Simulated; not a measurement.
# B₂H₂ (singlet): trial inputs and their diagnosis at distance B1–H3 = 1.199 Å

2 inputs are run for B₂H₂ (singlet) as typed; the log has to tell whether the result can be used and what must change.

The runs use an electronic-structure code, Gaussian basis; the settings change from run to run.

18 further runs of the same task are left out: 17 that didn't finish, 1 set aside as unsound or not needed.

## 1. The geometry

The geometry derives from a PBE0/def2-TZVP stationary point (not a proven minimum). One bond is set to the value named and the two fragments are kept rigid.

4 atoms, charge 0, spin multiplicity 1.

Atoms are counted from 1 here; the program's logs count them from 0.

Bond lengths: B1–B2 1.762 Å, B1–H3 1.199 Å, B1–H4 1.199 Å. Angles: B2–B1–H3 121.3°, B2–B1–H4 121.3°, H3–B1–H4 117.3°.

## 2. Try 1

Input file in.yaml:

```yaml
crystal:
  periodic: [false, false, false]
  atoms:
    - {symbol: B, position_ang: [0.000000, 0.000000, 0.752901]}
    - {symbol: B, position_ang: [0.000000, 0.000000, -1.009563]}
    - {symbol: H, position_ang: [0.000000, 1.023985, 1.376457]}
    - {symbol: H, position_ang: [0.000000, -1.023985, 1.376457]}
basis:
  gaussian: {orbitals: def2-SVP}
correlation: {method: sc_nevpt2, electrons: all, active_space: {window: {electrons: 4, orbitals: 2}, states: [{multiplicity: 1, weights: [1, 0.5, 1]}]}}
```

The run is started by

```sh
> dft run in.yaml --threads 1 --pin off --events-out ev --progress --plain --max-ram 2393MiB
```

Standard output:

```text
Functional definition: HF
  name "HF"
  cite "Fock, Z. Phys. 61, 126 (1930) doi:10.1007/BF01340294"
  parent pbe
  exchange = exact_x
  correlation = 0
692 factors; integrals over basis functions are off by at most 1.4e-7 eV
mean field evaluation 1: about -1368.2282 eV, gradient 1.1e1 eV
mean field evaluation 2: about -1368.2287 eV, gradient 1.1e1 eV
mean field evaluation 4: about -1368.9898 eV, gradient 5.7e-1 eV
mean field evaluation 8: about -1368.9927 eV, gradient 4.5e-4 eV
mean field evaluation 16: about -1366.1865 eV, gradient 1.2e-5 eV
mean field evaluation 32: about -1366.1884 eV, gradient 2.8e-1 eV
mean field -1368.99273490 eV, -50.3095550710 hartree, gradient 3.7e-6 eV, S^2 0.000000; 4 other end points of the search recorded, 0 dependent functions left out; unrestricted orbitals would lower it
reference -1368.99273490 eV, -50.3095550710 hartree; 6, 6 occupied and 32, 32 virtual orbitals, 692 factors
Error: 3 states are sought, and the space of determinants holds 1 states of this symmetry and spin
```

Wall time 0.51 s (1 thread of Arm Neoverse N1, shared host).

Diagnosis: The run stopped with an error. It says: «3 states are sought, and the space of determinants holds 1 states of this symmetry and spin». Cure: ask for fewer states or enlarge the space.

## 3. Try 2

Input file in.yaml:

```yaml
crystal:
  periodic: [false, false, false]
  atoms:
    - {symbol: B, position_ang: [0.000000, 0.000000, 0.752901]}
    - {symbol: B, position_ang: [0.000000, 0.000000, -1.009563]}
    - {symbol: H, position_ang: [0.000000, 1.023985, 1.376457]}
    - {symbol: H, position_ang: [0.000000, -1.023985, 1.376457]}
basis:
  gaussian: {orbitals: cc-pVDZ}
magnetization: {spin_polarized: true, initial_magnetization: 1}
correlation: {method: ccsd, electrons: outside_noble_gas}
output: {forces: true}
```

Launched as before.

Standard output:

```text
Error: a molecule whose nuclei and cores have a total charge of 12 cannot have a net charge of 0 together with 1 unpaired electrons
```

Run time: 0.03 s. Hardware: 1 thread of Arm Neoverse N1, shared host.

Diagnosis: The run was refused. The number of unpaired electrons doesn't fit the electron count. To mend it, make charge and initial_magnetization agree.

## 4. How the runs ended

```
try                 level                ended                                                                                        cause    time
  1  NEVPT2(4,2)/def2-SVP  stopped by an error  3 states are sought, and the space of determinants holds 1 states of this symmetry and spin  0.51 s
  2   CCSD on UHF/cc-pVDZ              refused                              the number of unpaired electrons doesn't fit the electron count  0.03 s
```

1 stopped by an error, 1 refused.
